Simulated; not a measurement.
Q: InSb (zinc blende, F-43m) is relaxed with PBE (plane waves, PAW). What lattice parameters of the conventional cell result?

A: a = 6.635 Å.

Q: Is it a metal or does it have a gap at this level?

A: No gap at this level.

Measured, for comparison: gap (eV) 0.26 [E0, Γ; static lattice; as given in arXiv:2302.06325] against 0.00; a (Å) 6.468 [static lattice; 0 K; as given in Daniel Mejia-Rodriguez, S. B. Trickey, Physical review. B. (2018), arXiv:1807.09216] against 6.635. The calculation is for a static lattice.

The cell was relaxed with PBE under the symmetry of its start; phonons on a q-mesh show no instability. Spin–orbit coupling is left out wherever it is not named.

Potentials: the later of the program's two PAW sets.
